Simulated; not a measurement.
# AlC (doublet): PBE, BLYP, r2SCAN, B97M-V, PBE0, B3LYP, wB97M-V over vertical spin and charge gaps, def2-QZVPP

How well do these functionals follow the top wave-function level for AlC (doublet) over vertical spin and charge gaps?

Program: an electronic-structure code, Gaussian basis. Level of theory: def2-QZVPP, all electrons in the functionals. These are calculated values, not measurements.

Plan: PBE, BLYP, r2SCAN, B97M-V, PBE0, B3LYP, wB97M-V, at charge 0, doublet; charge 0, quartet; charge 1, singlet; charge 1, triplet.

2 further runs of the same task are left out: 2 set aside as unsound or not needed.

## 1. What is computed

The geometry is a PBE0/def2-TZVP stationary point (not a proven minimum).

2 atoms, charge 0, spin multiplicity 2.

Atoms are counted from 1 here; the program's logs count them from 0.

Bond lengths: Al1–C2 1.956 Å.

Coordinates:

```
Al    0.00000    0.00000    0.00000
C     0.00000    0.00000    1.95590
```

No dispersion term is added; B97M-V, wB97M-V hold VV10 nonlocal correlation. B3LYP takes the VWN-RPA correlation.

The geometry shown and the zero of energy belong to the point charge 0, doublet. The yardstick, UCCSD(T), and other wave-function levels (R restricted, U unrestricted, valence and pair active spaces) come from earlier runs.

## 2. PBE, charge 0, doublet

Input file in.yaml:

```yaml
crystal:
  periodic: [false, false, false]
  atoms:
    - {symbol: Al, position_ang: [0.000000, 0.000000, 0.000000]}
    - {symbol: C, position_ang: [0.000000, 0.000000, 1.955903]}
basis:
  gaussian: {orbitals: "def2-QZVPP.json"}
magnetization: {spin_polarized: true, initial_magnetization: 1}
hamiltonian: {xc: {name: PBE}}
output: {orbitals: {seedname: orbitals}}
```

Started as:

```sh
> dft run in.yaml --threads 1 --pin off --events-out ev --progress --plain --max-ram 2393MiB
```

What it wrote, cut to the lines that bear on the results:

```text
Functional definition: PBE
  name "PBE"
  cite "Perdew, Burke & Ernzerhof, Phys. Rev. Lett. 77, 3865 (1996) doi:10.1103/PhysRevLett.77.3865"
  parent pbe
[...]
513 factors; their error is unknown
[...]
mean field -7623.40376989 eV, -280.1549212147 hartree, gradient 2.9e-6 eV, S^2 1.768170; 12 other end points of the search recorded, 0 dependent functions left out
reference -7623.40380638 eV, -280.1549225559 hartree; 10, 9 occupied and 117, 118 virtual orbitals, 513 factors
Total energy: -7623.40380638 eV, -280.1549225559 hartree
```

Run time: 20 s. Hardware: 1 thread of Arm Neoverse V2, shared host.

From the report: ⟨S²⟩ of the determinant 1.768 (pure doublet: 0.75). The determinant is far from a pure spin state, so its energy mixes those of several spin states (harmless only where they are near-degenerate, as at dissociation).

## 3. PBE, charge 0, quartet

Changes to in.yaml since step 2:

```diff
@@ -7,3 +7,3 @@
   gaussian: {orbitals: "def2-QZVPP.json"}
-magnetization: {spin_polarized: true, initial_magnetization: 1}
+magnetization: {spin_polarized: true, initial_magnetization: 3}
 hamiltonian: {xc: {name: PBE}}
```

Launched as before.

What it wrote, cut to the lines that bear on the results:

```text
Functional definition: PBE
  name "PBE"
  cite "Perdew, Burke & Ernzerhof, Phys. Rev. Lett. 77, 3865 (1996) doi:10.1103/PhysRevLett.77.3865"
  parent pbe
[...]
513 factors; their error is unknown
[...]
mean field -7623.84191651 eV, -280.1710228062 hartree, gradient 2.2e-5 eV, S^2 3.753358; 0 other end points of the search recorded, 0 dependent functions left out
reference -7623.84195423 eV, -280.1710241924 hartree; 11, 8 occupied and 116, 119 virtual orbitals, 513 factors
Total energy: -7623.84195423 eV, -280.1710241924 hartree
```

Run time: 1.9 s. Hardware: 1 thread of Arm Neoverse V2, shared host.

From the report: ⟨S²⟩ of the determinant 3.753 (pure quartet: 3.75).

From charge 0, doublet: -0.438 eV.

## 4. PBE, charge 1, singlet

Changes to in.yaml since step 3:

```diff
@@ -7,3 +7,4 @@
   gaussian: {orbitals: "def2-QZVPP.json"}
-magnetization: {spin_polarized: true, initial_magnetization: 3}
+total_charge: 1
+magnetization: {spin_polarized: true, initial_magnetization: 0}
 hamiltonian: {xc: {name: PBE}}
```

Launched as before.

What it wrote, cut to the lines that bear on the results:

```text
Functional definition: PBE
  name "PBE"
  cite "Perdew, Burke & Ernzerhof, Phys. Rev. Lett. 77, 3865 (1996) doi:10.1103/PhysRevLett.77.3865"
  parent pbe
[...]
513 factors; their error is unknown
[...]
mean field -7614.82180375 eV, -279.8395397764 hartree, gradient 3.1e-6 eV, S^2 1.005531; 13 other end points of the search recorded, 0 dependent functions left out
reference -7614.82184158 eV, -279.8395411666 hartree; 9, 9 occupied and 118, 118 virtual orbitals, 513 factors
Total energy: -7614.82184158 eV, -279.8395411666 hartree
```

It took 18 s on 1 thread of Arm Neoverse V2, shared host.

From the report: ⟨S²⟩ of the determinant 1.006 (pure singlet: 0.00). The determinant is far from a pure spin state, so its energy mixes those of several spin states (harmless only where they are near-degenerate, as at dissociation).

From charge 0, doublet: +8.582 eV.

## 5. PBE, charge 1, triplet

Changes to in.yaml since step 4:

```diff
@@ -8,3 +8,3 @@
 total_charge: 1
-magnetization: {spin_polarized: true, initial_magnetization: 0}
+magnetization: {spin_polarized: true, initial_magnetization: 2}
 hamiltonian: {xc: {name: PBE}}
```

The command is unchanged.

What it wrote, cut to the lines that bear on the results:

```text
Functional definition: PBE
  name "PBE"
  cite "Perdew, Burke & Ernzerhof, Phys. Rev. Lett. 77, 3865 (1996) doi:10.1103/PhysRevLett.77.3865"
  parent pbe
[...]
513 factors; their error is unknown
[...]
mean field -7615.23777954 eV, -279.8548266046 hartree, gradient 8.2e-6 eV, S^2 2.218805; 6 other end points of the search recorded, 0 dependent functions left out
reference -7615.23781926 eV, -279.8548280640 hartree; 10, 8 occupied and 117, 119 virtual orbitals, 513 factors
Total energy: -7615.23781926 eV, -279.8548280640 hartree
```

Run time: 6 s. Hardware: 1 thread of Arm Neoverse V2, shared host.

From the report: ⟨S²⟩ of the determinant 2.219 (pure triplet: 2.00).

From charge 0, doublet: +8.166 eV.

## 6. BLYP, charge 0, doublet

Input file in.yaml:

```yaml
crystal:
  periodic: [false, false, false]
  atoms:
    - {symbol: Al, position_ang: [0.000000, 0.000000, 0.000000]}
    - {symbol: C, position_ang: [0.000000, 0.000000, 1.955903]}
basis:
  gaussian: {orbitals: "def2-QZVPP.json"}
magnetization: {spin_polarized: true, initial_magnetization: 1}
hamiltonian: {xc: {name: BLYP}}
```

Same command.

What it wrote, cut to the lines that bear on the results:

```text
Functional definition: BLYP
  name "BLYP"
  cite "Becke, Phys. Rev. A 38, 3098 (1988) doi:10.1103/PhysRevA.38.3098"
  cite "Lee, Yang & Parr, Phys. Rev. B 37, 785 (1988) doi:10.1103/PhysRevB.37.785"
[...]
513 factors; their error is unknown
[...]
mean field -7628.54536523 eV, -280.3438713583 hartree, gradient 2.4e-6 eV, S^2 1.762738; 15 other end points of the search recorded, 0 dependent functions left out
reference -7628.54561337 eV, -280.3438804776 hartree; 10, 9 occupied and 117, 118 virtual orbitals, 513 factors
Total energy: -7628.54561337 eV, -280.3438804776 hartree
```

It took 27 s on 1 thread of Arm Neoverse V2, shared host.

From the report: ⟨S²⟩ of the determinant 1.763 (pure doublet: 0.75). The determinant is far from a pure spin state, so its energy mixes those of several spin states (harmless only where they are near-degenerate, as at dissociation).

## 7. BLYP, charge 0, quartet

Changes to in.yaml since step 6:

```diff
@@ -7,3 +7,3 @@
   gaussian: {orbitals: "def2-QZVPP.json"}
-magnetization: {spin_polarized: true, initial_magnetization: 1}
+magnetization: {spin_polarized: true, initial_magnetization: 3}
 hamiltonian: {xc: {name: BLYP}}
```

The command is unchanged.

What it wrote, cut to the lines that bear on the results:

```text
Functional definition: BLYP
  name "BLYP"
  cite "Becke, Phys. Rev. A 38, 3098 (1988) doi:10.1103/PhysRevA.38.3098"
  cite "Lee, Yang & Parr, Phys. Rev. B 37, 785 (1988) doi:10.1103/PhysRevB.37.785"
[...]
513 factors; their error is unknown
[...]
mean field -7628.94115683 eV, -280.3584164314 hartree, gradient 1.9e-5 eV, S^2 3.753981; 0 other end points of the search recorded, 0 dependent functions left out
reference -7628.94140607 eV, -280.3584255909 hartree; 11, 8 occupied and 116, 119 virtual orbitals, 513 factors
Total energy: -7628.94140607 eV, -280.3584255909 hartree
```

It took 2 s on 1 thread of Arm Neoverse V2, shared host.

From the report: ⟨S²⟩ of the determinant 3.754 (pure quartet: 3.75).

From charge 0, doublet: -0.396 eV.

## 8. BLYP, charge 1, singlet

Changes to in.yaml since step 7:

```diff
@@ -7,3 +7,4 @@
   gaussian: {orbitals: "def2-QZVPP.json"}
-magnetization: {spin_polarized: true, initial_magnetization: 3}
+total_charge: 1
+magnetization: {spin_polarized: true, initial_magnetization: 0}
 hamiltonian: {xc: {name: BLYP}}
```

The command is unchanged.

What it wrote, cut to the lines that bear on the results:

```text
Functional definition: BLYP
  name "BLYP"
  cite "Becke, Phys. Rev. A 38, 3098 (1988) doi:10.1103/PhysRevA.38.3098"
  cite "Lee, Yang & Parr, Phys. Rev. B 37, 785 (1988) doi:10.1103/PhysRevB.37.785"
[...]
513 factors; their error is unknown
[...]
mean field -7620.15463716 eV, -280.0355177893 hartree, gradient 5.3e-6 eV, S^2 1.004379; 13 other end points of the search recorded, 0 dependent functions left out
reference -7620.15489746 eV, -280.0355273552 hartree; 9, 9 occupied and 118, 118 virtual orbitals, 513 factors
Total energy: -7620.15489746 eV, -280.0355273552 hartree
```

Wall time 17 s (1 thread of Arm Neoverse V2, shared host).

From the report: ⟨S²⟩ of the determinant 1.004 (pure singlet: 0.00). The determinant is far from a pure spin state, so its energy mixes those of several spin states (harmless only where they are near-degenerate, as at dissociation).

From charge 0, doublet: +8.391 eV.

## 9. BLYP, charge 1, triplet

Changes to in.yaml since step 8:

```diff
@@ -8,3 +8,3 @@
 total_charge: 1
-magnetization: {spin_polarized: true, initial_magnetization: 0}
+magnetization: {spin_polarized: true, initial_magnetization: 2}
 hamiltonian: {xc: {name: BLYP}}
```

Same command.

What it wrote, cut to the lines that bear on the results:

```text
Functional definition: BLYP
  name "BLYP"
  cite "Becke, Phys. Rev. A 38, 3098 (1988) doi:10.1103/PhysRevA.38.3098"
  cite "Lee, Yang & Parr, Phys. Rev. B 37, 785 (1988) doi:10.1103/PhysRevB.37.785"
[...]
513 factors; their error is unknown
[...]
mean field -7620.48825033 eV, -280.0477778470 hartree, gradient 1.4e-5 eV, S^2 2.120871; 6 other end points of the search recorded, 0 dependent functions left out
reference -7620.48851184 eV, -280.0477874576 hartree; 10, 8 occupied and 117, 119 virtual orbitals, 513 factors
Total energy: -7620.48851184 eV, -280.0477874576 hartree
```

It took 6.5 s on 1 thread of Arm Neoverse V2, shared host.

From the report: ⟨S²⟩ of the determinant 2.121 (pure triplet: 2.00).

From charge 0, doublet: +8.057 eV.

## 10. r2SCAN, charge 0, doublet

Input file in.yaml:

```yaml
crystal:
  periodic: [false, false, false]
  atoms:
    - {symbol: Al, position_ang: [0.000000, 0.000000, 0.000000]}
    - {symbol: C, position_ang: [0.000000, 0.000000, 1.955903]}
basis:
  gaussian: {orbitals: "def2-QZVPP.json"}
magnetization: {spin_polarized: true, initial_magnetization: 1}
hamiltonian: {xc: {name: r2SCAN}}
```

Launched as before.

What it wrote, cut to the lines that bear on the results:

```text
Functional definition: r2SCAN
  name "r2SCAN"
  cite "Furness, Kaplan, Ning, Perdew & Sun, J. Phys. Chem. Lett. 11, 8208 (2020) doi:10.1021/acs.jpclett.0c02405"
  cite "Furness, Kaplan, Ning, Perdew & Sun, J. Phys. Chem. Lett. 11, 9248 (2020) doi:10.1021/acs.jpclett.0c03077"
  parent r2scan
[...]
513 factors; their error is unknown
[...]
mean field -7627.07673836 eV, -280.2899003164 hartree, gradient 2.7e-6 eV, S^2 1.790077; 6 other end points of the search recorded, 0 dependent functions left out
reference -7627.07675620 eV, -280.2899009722 hartree; 10, 9 occupied and 117, 118 virtual orbitals, 513 factors
Total energy: -7627.07675620 eV, -280.2899009722 hartree
```

Wall time 35 s (1 thread of Arm Neoverse V2, shared host).

From the report: ⟨S²⟩ of the determinant 1.790 (pure doublet: 0.75). The determinant is far from a pure spin state, so its energy mixes those of several spin states (harmless only where they are near-degenerate, as at dissociation).

## 11. r2SCAN, charge 0, quartet

Changes to in.yaml since step 10:

```diff
@@ -7,3 +7,3 @@
   gaussian: {orbitals: "def2-QZVPP.json"}
-magnetization: {spin_polarized: true, initial_magnetization: 1}
+magnetization: {spin_polarized: true, initial_magnetization: 3}
 hamiltonian: {xc: {name: r2SCAN}}
```

The command is unchanged.

What it wrote, cut to the lines that bear on the results:

```text
Functional definition: r2SCAN
  name "r2SCAN"
  cite "Furness, Kaplan, Ning, Perdew & Sun, J. Phys. Chem. Lett. 11, 8208 (2020) doi:10.1021/acs.jpclett.0c02405"
  cite "Furness, Kaplan, Ning, Perdew & Sun, J. Phys. Chem. Lett. 11, 9248 (2020) doi:10.1021/acs.jpclett.0c03077"
  parent r2scan
[...]
513 factors; their error is unknown
[...]
mean field -7627.53584426 eV, -280.3067721469 hartree, gradient 3.6e-5 eV, S^2 3.756522; 1 other end points of the search recorded, 0 dependent functions left out
reference -7627.53586150 eV, -280.3067727807 hartree; 11, 8 occupied and 116, 119 virtual orbitals, 513 factors
Total energy: -7627.53586150 eV, -280.3067727807 hartree
```

Wall time 4.7 s (1 thread of Arm Neoverse V2, shared host).

From the report: ⟨S²⟩ of the determinant 3.757 (pure quartet: 3.75).

From charge 0, doublet: -0.459 eV.

## 12. r2SCAN, charge 1, singlet

Changes to in.yaml since step 11:

```diff
@@ -7,3 +7,4 @@
   gaussian: {orbitals: "def2-QZVPP.json"}
-magnetization: {spin_polarized: true, initial_magnetization: 3}
+total_charge: 1
+magnetization: {spin_polarized: true, initial_magnetization: 0}
 hamiltonian: {xc: {name: r2SCAN}}
```

Same command.

What it wrote, cut to the lines that bear on the results:

```text
Functional definition: r2SCAN
  name "r2SCAN"
  cite "Furness, Kaplan, Ning, Perdew & Sun, J. Phys. Chem. Lett. 11, 8208 (2020) doi:10.1021/acs.jpclett.0c02405"
  cite "Furness, Kaplan, Ning, Perdew & Sun, J. Phys. Chem. Lett. 11, 9248 (2020) doi:10.1021/acs.jpclett.0c03077"
  parent r2scan
[...]
513 factors; their error is unknown
[...]
mean field -7618.40769340 eV, -279.9713187901 hartree, gradient 4.5e-6 eV, S^2 1.356533; 13 other end points of the search recorded, 0 dependent functions left out
reference -7618.40770698 eV, -279.9713192893 hartree; 9, 9 occupied and 118, 118 virtual orbitals, 513 factors
Total energy: -7618.40770698 eV, -279.9713192893 hartree
```

Wall time 43 s (1 thread of Arm Neoverse V2, shared host); peak memory 0.26 GiB.

From the report: ⟨S²⟩ of the determinant 1.357 (pure singlet: 0.00). The determinant is far from a pure spin state, so its energy mixes those of several spin states (harmless only where they are near-degenerate, as at dissociation).

From charge 0, doublet: +8.669 eV.

## 13. r2SCAN, charge 1, triplet

Changes to in.yaml since step 12:

```diff
@@ -8,3 +8,3 @@
 total_charge: 1
-magnetization: {spin_polarized: true, initial_magnetization: 0}
+magnetization: {spin_polarized: true, initial_magnetization: 2}
 hamiltonian: {xc: {name: r2SCAN}}
```

The command is unchanged.

What it wrote, cut to the lines that bear on the results:

```text
Functional definition: r2SCAN
  name "r2SCAN"
  cite "Furness, Kaplan, Ning, Perdew & Sun, J. Phys. Chem. Lett. 11, 8208 (2020) doi:10.1021/acs.jpclett.0c02405"
  cite "Furness, Kaplan, Ning, Perdew & Sun, J. Phys. Chem. Lett. 11, 9248 (2020) doi:10.1021/acs.jpclett.0c03077"
  parent r2scan
[...]
513 factors; their error is unknown
[...]
mean field -7618.97167229 eV, -279.9920446322 hartree, gradient 6.4e-5 eV, S^2 2.511903; 6 other end points of the search recorded, 0 dependent functions left out
reference -7618.97168655 eV, -279.9920451561 hartree; 10, 8 occupied and 117, 119 virtual orbitals, 513 factors
Total energy: -7618.97168655 eV, -279.9920451561 hartree
```

It took 12 s on 1 thread of Arm Neoverse V2, shared host.

From the report: ⟨S²⟩ of the determinant 2.512 (pure triplet: 2.00). The determinant is far from a pure spin state, so its energy mixes those of several spin states (harmless only where they are near-degenerate, as at dissociation).

From charge 0, doublet: +8.105 eV.

## 14. B97M-V, charge 0, doublet

Input file in.yaml:

```yaml
crystal:
  periodic: [false, false, false]
  atoms:
    - {symbol: Al, position_ang: [0.000000, 0.000000, 0.000000]}
    - {symbol: C, position_ang: [0.000000, 0.000000, 1.955903]}
basis:
  gaussian: {orbitals: "def2-QZVPP.json"}
magnetization: {spin_polarized: true, initial_magnetization: 1}
hamiltonian: {xc: {name: B97M-V}}
```

Same command.

What it wrote, cut to the lines that bear on the results:

```text
Functional definition: B97M-V
  name "B97M-V"
  cite "Mardirossian & Head-Gordon, J. Chem. Phys. 142, 074111 (2015) doi:10.1063/1.4907719"
  cite "Becke, J. Chem. Phys. 107, 8554 (1997) doi:10.1063/1.475007"
  cite "Vydrov & Van Voorhis, J. Chem. Phys. 133, 244103 (2010) doi:10.1063/1.3521275"
  # Of w^i u^j: cxij and so on, Table III.
[...]
  gx(w, u) = cx00 + cx01*u + cx02*u^2 + (cx10 + cx11*u)*w
[...]
  gos(w, u) = cos00 + cos01*u + cos03*u^3 + cos10*w + cos32*w^3*u^2
[...]
      + integral(e_c_pw_mod_opposite_spin*gos(b97_w_opposite, b97_u_opposite)) + vv10(b, c)
513 factors; their error is unknown
[...]
mean field -7626.60233759 eV, -280.2724664098 hartree, gradient 9.4e-6 eV, S^2 1.768481; 11 other end points of the search recorded, 0 dependent functions left out
reference -7626.60238990 eV, -280.2724683322 hartree; 10, 9 occupied and 117, 118 virtual orbitals, 513 factors
Total energy: -7626.60238990 eV, -280.2724683322 hartree
```

Wall time 65 s (1 thread of Arm Neoverse V2, shared host); peak memory 0.31 GiB.

From the report: ⟨S²⟩ of the determinant 1.768 (pure doublet: 0.75). The determinant is far from a pure spin state, so its energy mixes those of several spin states (harmless only where they are near-degenerate, as at dissociation).

## 15. B97M-V, charge 0, quartet

Changes to in.yaml since step 14:

```diff
@@ -7,3 +7,3 @@
   gaussian: {orbitals: "def2-QZVPP.json"}
-magnetization: {spin_polarized: true, initial_magnetization: 1}
+magnetization: {spin_polarized: true, initial_magnetization: 3}
 hamiltonian: {xc: {name: B97M-V}}
```

Same command.

What it wrote, cut to the lines that bear on the results:

```text
Functional definition: B97M-V
  name "B97M-V"
  cite "Mardirossian & Head-Gordon, J. Chem. Phys. 142, 074111 (2015) doi:10.1063/1.4907719"
  cite "Becke, J. Chem. Phys. 107, 8554 (1997) doi:10.1063/1.475007"
  cite "Vydrov & Van Voorhis, J. Chem. Phys. 133, 244103 (2010) doi:10.1063/1.3521275"
  # Of w^i u^j: cxij and so on, Table III.
[...]
  gx(w, u) = cx00 + cx01*u + cx02*u^2 + (cx10 + cx11*u)*w
[...]
  gos(w, u) = cos00 + cos01*u + cos03*u^3 + cos10*w + cos32*w^3*u^2
[...]
      + integral(e_c_pw_mod_opposite_spin*gos(b97_w_opposite, b97_u_opposite)) + vv10(b, c)
513 factors; their error is unknown
[...]
mean field -7627.35930000 eV, -280.3002842650 hartree, gradient 6.7e-5 eV, S^2 3.756882; 0 other end points of the search recorded, 0 dependent functions left out
reference -7627.35935255 eV, -280.3002861965 hartree; 11, 8 occupied and 116, 119 virtual orbitals, 513 factors
Total energy: -7627.35935255 eV, -280.3002861965 hartree
```

It took 6 s on 1 thread of Arm Neoverse V2, shared host.

From the report: ⟨S²⟩ of the determinant 3.757 (pure quartet: 3.75).

From charge 0, doublet: -0.757 eV.

## 16. B97M-V, charge 1, singlet

Changes to in.yaml since step 15:

```diff
@@ -7,3 +7,4 @@
   gaussian: {orbitals: "def2-QZVPP.json"}
-magnetization: {spin_polarized: true, initial_magnetization: 3}
+total_charge: 1
+magnetization: {spin_polarized: true, initial_magnetization: 0}
 hamiltonian: {xc: {name: B97M-V}}
```

Same command.

What it wrote, cut to the lines that bear on the results:

```text
Functional definition: B97M-V
  name "B97M-V"
  cite "Mardirossian & Head-Gordon, J. Chem. Phys. 142, 074111 (2015) doi:10.1063/1.4907719"
  cite "Becke, J. Chem. Phys. 107, 8554 (1997) doi:10.1063/1.475007"
  cite "Vydrov & Van Voorhis, J. Chem. Phys. 133, 244103 (2010) doi:10.1063/1.3521275"
  # Of w^i u^j: cxij and so on, Table III.
[...]
  gx(w, u) = cx00 + cx01*u + cx02*u^2 + (cx10 + cx11*u)*w
[...]
  gos(w, u) = cos00 + cos01*u + cos03*u^3 + cos10*w + cos32*w^3*u^2
[...]
      + integral(e_c_pw_mod_opposite_spin*gos(b97_w_opposite, b97_u_opposite)) + vv10(b, c)
513 factors; their error is unknown
[...]
mean field -7618.02970369 eV, -279.9574279247 hartree, gradient 7.5e-6 eV, S^2 1.134846; 22 other end points of the search recorded, 0 dependent functions left out
reference -7618.02975889 eV, -279.9574299531 hartree; 9, 9 occupied and 118, 118 virtual orbitals, 513 factors
Total energy: -7618.02975889 eV, -279.9574299531 hartree
```

It took 76 s on 1 thread of Arm Neoverse V2, shared host; peak memory 0.3 GiB.

From the report: ⟨S²⟩ of the determinant 1.135 (pure singlet: 0.00). The determinant is far from a pure spin state, so its energy mixes those of several spin states (harmless only where they are near-degenerate, as at dissociation).

From charge 0, doublet: +8.573 eV.

## 17. B97M-V, charge 1, triplet

Changes to in.yaml since step 16:

```diff
@@ -8,3 +8,3 @@
 total_charge: 1
-magnetization: {spin_polarized: true, initial_magnetization: 0}
+magnetization: {spin_polarized: true, initial_magnetization: 2}
 hamiltonian: {xc: {name: B97M-V}}
```

Launched as before.

What it wrote, cut to the lines that bear on the results:

```text
Functional definition: B97M-V
  name "B97M-V"
  cite "Mardirossian & Head-Gordon, J. Chem. Phys. 142, 074111 (2015) doi:10.1063/1.4907719"
  cite "Becke, J. Chem. Phys. 107, 8554 (1997) doi:10.1063/1.475007"
  cite "Vydrov & Van Voorhis, J. Chem. Phys. 133, 244103 (2010) doi:10.1063/1.3521275"
  # Of w^i u^j: cxij and so on, Table III.
[...]
  gx(w, u) = cx00 + cx01*u + cx02*u^2 + (cx10 + cx11*u)*w
[...]
  gos(w, u) = cos00 + cos01*u + cos03*u^3 + cos10*w + cos32*w^3*u^2
[...]
      + integral(e_c_pw_mod_opposite_spin*gos(b97_w_opposite, b97_u_opposite)) + vv10(b, c)
513 factors; their error is unknown
[...]
mean field -7618.74004123 eV, -279.9835323476 hartree, gradient 5.1e-5 eV, S^2 2.360389; 7 other end points of the search recorded, 0 dependent functions left out
reference -7618.74009739 eV, -279.9835344116 hartree; 10, 8 occupied and 117, 119 virtual orbitals, 513 factors
Total energy: -7618.74009739 eV, -279.9835344116 hartree
```

Wall time 25 s (1 thread of Arm Neoverse V2, shared host); peak memory 0.29 GiB.

From the report: ⟨S²⟩ of the determinant 2.360 (pure triplet: 2.00).

From charge 0, doublet: +7.862 eV.

(Continued in part 2 of 2.)
